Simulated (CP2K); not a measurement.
# PF3 (phosphorus trifluoride) at HF/3-21G

Aim: the vertical electron affinity of PF3 (phosphorus trifluoride) at HF/3-21G, from 2 runs. 

The calculation is run with CP2K 2026.2.

4 further runs of the same task are left out: 2 that didn't finish, 2 set aside as unsound or not needed.

**The experiment to reproduce.**

NIST CCCBDB quotes, for the gas: dipole moment 1.03 D.

The results are compared with them further down.

**1. Starting point**

PF3: 4 atoms, total charge 0, spin state singlet. SMILES: `FP(F)F`. The coordinates come from a PBE0-D4/def2-TZVP relaxation.

Bond lengths: F1–P2 1.572 Å, P2–F3 1.572 Å, P2–F4 1.572 Å. Angles: F1–P2–F3 97.6°, F1–P2–F4 97.6°, F3–P2–F4 97.6°.

**2. The energy at HF/3-21G**

gas.inp reads:

```
&global
 project gas
 run_type ENERGY
 print_level MEDIUM
&end
&force_eval
 method Quickstep
 &dft
  basis_set_file_name ./3_21g.basis
  potential_file_name POTENTIAL
  charge 0
  multiplicity 1
  &qs
   method GAPW
   eps_default 1.0E-10
  &end
  &mgrid
   cutoff 280
   rel_cutoff 50
   ngrids 4
  &end
  # cluster boundary conditions
  &poisson
   periodic NONE
   poisson_solver WAVELET
  &end
  # SCF settings
  &scf
   scf_guess ATOMIC
   eps_scf 1.0E-07
   max_scf 100
   added_mos 3
   &diagonalization
    algorithm STANDARD
   &end
   &mixing
    method DIRECT_P_MIXING
    alpha 0.4
   &end
  &end
  # functional
  &xc
   &xc_functional NONE
   &end
   # exact exchange
   &hf
    fraction 1
    &screening
     eps_schwarz 1.0E-10
     screen_on_initial_p F
    &end
    &interaction_potential
     potential_type COULOMB
    &end
    &memory
     max_memory 1050
    &end
   &end
  &end
  &print
   &moments
    periodic F
    reference COM
    max_moment 1
   &end
   &mo ON
    energies T
    occupation_numbers T
    ndigits 6
    &each
     qs_scf 0
    &end
    add_last NUMERIC
   &end
   &lowdin ON
   &end
   &hirshfeld OFF
   &end
  &end
 &end
 # structure
 &subsys
  &cell
   abc [angstrom] 11.9 11.9 11.9
   periodic NONE
  &end
  &coord
   F      0.834400    -0.663200     0.874500
   P     -0.297500     0.314600     0.392300
   F     -1.061900    -0.696500    -0.536900
   F      0.525000     1.045200    -0.730000
  &end
  &topology
   &center_coordinates
   &end
  &end
  &kind F
   basis_set 3-21G
   potential ALL
   lebedev_grid 194
   radial_grid 100
  &end
  &kind P
   basis_set 3-21G
   potential ALL
   lebedev_grid 194
   radial_grid 100
  &end
 &end
&end
```

Run with:

```bash
OMP_NUM_THREADS=1 cp2k.psmp -i gas.inp > gas.out 2>&1
```

Standard output:

```text
CP2K| version string:                                       CP2K version 2026.2
 CP2K| Input file name                                                   gas.inp

 GLOBAL| Basis set file name                                       ./3_21g.basis
 GLOBAL| Potential file name                                           POTENTIAL
 GLOBAL| Coordinate file name                                      __STD_INPUT__
 GLOBAL| Method name                                                        CP2K
 GLOBAL| Project name                                                        gas
 GLOBAL| Run type                                                         ENERGY
 GLOBAL| FFT library                                                       FFTW3
 GLOBAL| Diagonalization library                                       ScaLAPACK
 GLOBAL| Global print level                                               MEDIUM
 GLOBAL| Total number of message passing processes                             1
 GLOBAL| Number of threads for this process                                    1
 GLOBAL| CPU model name                                                  UNKNOWN

 CELL| Volume [angstrom^3]:                                          1685.159000
 CELL| Vector a [angstrom]:      11.900     0.000     0.000   |a| =    11.900000
 CELL| Vector b [angstrom]:       0.000    11.900     0.000   |b| =    11.900000
 CELL| Vector c [angstrom]:       0.000     0.000    11.900   |c| =    11.900000
 CELL| Angle (b,c), alpha [degree]:                                    90.000000
 CELL| Angle (a,c), beta  [degree]:                                    90.000000
 CELL| Angle (a,b), gamma [degree]:                                    90.000000
 CELL| Numerically orthorhombic:                                             YES
 CELL| Periodicity                                                          NONE

 GENERATE|  Preliminary Number of Bonds generated:                             0
 GENERATE|  Achieved consistency in connectivity generation.

 DFT| Spin restricted Kohn-Sham (RKS) calculation                            RKS
 DFT| Multiplicity                                                             1
 DFT| Number of spin states                                                    1
 DFT| Charge                                                                   0
 DFT| Self-interaction correction (SIC)                                       NO
 DFT| Cutoffs: density                                              1.000000E-10
 DFT|          gradient                                             1.000000E-10
 DFT|          tau                                                  1.000000E-10
 DFT|          cutoff_smoothing_range                               0.000000E+00
 DFT| XC density smoothing                                                  NONE
 DFT| XC derivatives                                                          PW

 FUNCTIONAL| NO EXCHANGE-CORRELATION FUNCTIONAL USED.

 QS| Method:                                                                GAPW
 QS| Density plane wave grid type                        NON-SPHERICAL FULLSPACE
 QS| Number of grid levels:                                                    4
 QS| Density cutoff [a.u.]:                                                140.0
 QS| Multi grid cutoff [a.u.]: 1) grid level                               140.0
 QS|                           2) grid level                                46.7
 QS|                           3) grid level                                15.6
 QS|                           4) grid level                                 5.2
 QS| Grid level progression factor:                                          3.0
 QS| Relative density cutoff [a.u.]:                                        25.0
 QS| Interaction thresholds: eps_pgf_orb:                                1.0E-05
 QS|                         eps_filter_matrix:                          0.0E+00
 QS|                         eps_core_charge:                            1.0E-12
 QS|                         eps_rho_gspace:                             1.0E-10
 QS|                         eps_rho_rspace:                             1.0E-10
 QS|                         eps_gvg_rspace:                             1.0E-05
 QS|                         eps_ppl:                                    1.0E-02
 QS|                         eps_ppnl:                                   1.0E-07
 QS| GAPW|      One center basis from orbital basis primitives
 QS| GAPW|                   eps_fit:                                    1.0E-04
 QS| GAPW|                   eps_iso:                                    1.0E-12
 QS| GAPW|                   eps_svd:                                    1.0E-08
 QS| GAPW|                   eps_cpc:                                    1.0E-10
 QS| GAPW|   atom-r-grid: quadrature:                                     GC_LOG
 QS| GAPW|      atom-s-grid:  max l :                                          2
 QS| GAPW|      max_l_rho0 :                                                   2

 ATOMIC KIND INFORMATION

  1. Atomic kind: F                                     Number of atoms:       3

     Orbital Basis Set                                                     3-21G

       Number of orbital shell sets:                                           3
       Number of orbital shells:                                               5
       Number of primitive Cartesian functions:                                6
       Number of Cartesian basis functions:                                    9
[... 145 lines left out ...]
  Step     Update method      Time    Convergence         Total energy    Change
  ------------------------------------------------------------------------------

     1 P_Mix/Diag. 0.40E+00    1.0     0.28816260      -636.0573487614 -6.36E+02
     2 P_Mix/Diag. 0.40E+00    0.5     0.17152641      -635.8543885963  2.03E-01
     3 P_Mix/Diag. 0.40E+00    0.5     0.11338575      -635.7833376256  7.11E-02
     4 P_Mix/Diag. 0.40E+00    0.5     0.07618088      -635.7635155124  1.98E-02
     5 DIIS/Diag.  0.10E-01    0.5     0.06429874      -635.7612294292  2.29E-03
     6 DIIS/Diag.  0.27E-02    0.5     0.00233217      -635.7751482612 -1.39E-02
     7 DIIS/Diag.  0.31E-02    0.5     0.01191375      -635.7751390958  9.17E-06
     8 DIIS/Diag.  0.86E-02    0.5     0.01076765      -635.7748928874  2.46E-04
     9 DIIS/Diag.  0.96E-03    0.5     0.00231016      -635.7751871647 -2.94E-04
    10 DIIS/Diag.  0.29E-03    0.5     0.00014090      -635.7751919332 -4.77E-06
    11 DIIS/Diag.  0.12E-03    0.5     0.00004606      -635.7751919968 -6.37E-08
    12 DIIS/Diag.  0.99E-05    0.5     0.00000717      -635.7751920100 -1.32E-08
    13 DIIS/Diag.  0.43E-05    0.5     0.00000455      -635.7751920104 -3.78E-10
    14 DIIS/Diag.  0.45E-06    0.5     0.00000013      -635.7751920105 -6.61E-11
    15 DIIS/Diag.  0.10E-06    0.5     0.00000010      -635.7751920105 -4.55E-13
    16 DIIS/Diag.  0.98E-07    0.5     0.00000002      -635.7751920105 -3.41E-13

  *** SCF run converged in    16 steps ***

  Electronic density on regular grids:        -29.4488416922       12.5511583078
  Core density on regular grids:               42.0000000000        0.0000000000
  Hard and soft densities (Lebedev):          -44.4848181780      -31.9336601313
  Total Rho_soft + Rho1_hard - Rho1_soft      -41.9999997390
  Total charge density (r-space):               0.0000002610
  Total Rho_soft + Rho0_soft (g-space):        -0.0000000335

  Overlap energy of the core charge distribution:               0.00000010096508
  Self energy of the core charge distribution:               -461.29790893607498
  Core Hamiltonian energy:                                   -204.42810530869326
  Hartree energy:                                              66.54123027637777
  Exchange-correlation energy:                                  0.00000000000000
  Hartree-Fock Exchange energy:                               -53.03350409610128

  GAPW| Exc from hard and soft atomic rho1:                     0.00000000000000
  GAPW| local Eh = 1 center integrals:                         16.44309595307021

  Total energy:                                              -635.77519201045664

 MO| EIGENVALUES AND OCCUPATION NUMBERS
 MO|
 MO|  Index      Eigenvalue [a.u.]        Eigenvalue [eV]             Occupation
 MO|      1             -79.608310           -2166.252286               2.000000
 MO|      2             -26.193863            -712.771267               2.000000
 MO|      3             -26.192463            -712.733177               2.000000
[... 20 lines of this table left out ...]
 MO|     24               0.315018               8.572076               0.000000
 MO| Sum:                                                              42.000000
 MO| E(Fermi):           -0.469358 a.u.        -12.771892 eV
 MO| Band gap:            0.631824 a.u.         17.192794 eV

 !-----------------------------------------------------------------------------!
                     Mulliken Population Analysis

 #  Atom  Element  Kind  Atomic population                           Net charge
       1     F        1          9.521591                             -0.521591
       2     P        2         13.435224                              1.564776
       3     F        1          9.521593                             -0.521593
       4     F        1          9.521592                             -0.521592
 # Total charge                             42.000000                 -0.000000

 !-----------------------------------------------------------------------------!

 LOWDIN POPULATION ANALYSIS

 #  Atom  Element  Kind  Atomic population                           Net charge
       1     F        1          9.375004                             -0.375004
       2     P        2         13.874964                              1.125036
       3     F        1          9.375025                             -0.375025
       4     F        1          9.375007                             -0.375007
 # Total charge                             42.000000                 -0.000000

 ELECTRIC/MAGNETIC MOMENTS
  Reference Point [Bohr]             11.38229452     10.99536887     11.20821672
  Charges
    Electronic=    -42.00000000    Core=    42.00000000    Total=    -0.00000000
  Dipoles are based on the traditional operator.
  Dipole moment [Debye]
    X= -0.1112229E+01 Y=  0.1176313E+01 Z=  0.1467069E+01  Total=      2.1847323

 ENERGY| Total FORCE_EVAL ( QS ) energy [hartree]           -635.775192010456635

 MEMORY| Estimated peak process memory [MiB]                                 653

 -------------------------------------------------------------------------------
 ----                             MULTIGRID INFO                            ----
 -------------------------------------------------------------------------------
 count for grid        1:           2172          cutoff [a.u.]          140.00
 count for grid        2:            185          cutoff [a.u.]           46.67
 count for grid        3:            102          cutoff [a.u.]           15.56
 count for grid        4:              8          cutoff [a.u.]            5.19
 total gridlevel count  :           2467

 -------------------------------------------------------------------------------
 -                                                                             -
 -                                T I M I N G                                  -
 -                                                                             -
 -------------------------------------------------------------------------------
 SUBROUTINE                       CALLS  ASD         SELF TIME        TOTAL TIME
                                MAXIMUM       AVERAGE  MAXIMUM  AVERAGE  MAXIMUM
 CP2K                                 1  1.0    0.015    0.015    8.916    8.916
 qs_energies                          1  2.0    0.000    0.000    8.534    8.534
 scf_env_do_scf                       1  3.0    0.000    0.000    8.387    8.387
 scf_env_do_scf_inner_loop           16  4.0    0.001    0.001    8.387    8.387
 qs_ks_update_qs_env                 16  5.0    0.000    0.000    6.853    6.853
 rebuild_ks_matrix                   16  6.0    0.000    0.000    6.852    6.852
 qs_ks_build_kohn_sham_matrix        16  7.0    0.002    0.002    6.852    6.852
 fft_wrap_pw1pw2                    213  9.2    0.002    0.002    4.643    4.643
 fft_wrap_pw1pw2_140                114 10.0    0.056    0.056    4.363    4.363
 pw_poisson_solve                    16  8.0    0.125    0.125    4.179    4.179
 fft3d_s                            214 11.2    2.767    2.767    2.775    2.775
 ps_wavelet_solve                    16  9.0    2.031    2.031    2.052    2.052
 qs_rho_update_rho_low               17  5.0    0.000    0.000    1.657    1.657
 calculate_rho_elec                  17  6.0    0.085    0.085    1.655    1.655
 density_rs2pw                       17  7.0    0.001    0.001    1.524    1.524
 -------------------------------------------------------------------------------

 -------------------------------------------------------------------------------
```

It took 9.3 s on 1 thread of Arm Neoverse V2, shared host; peak memory 0.69 GiB.

(Part 1 of 2 ends here.)
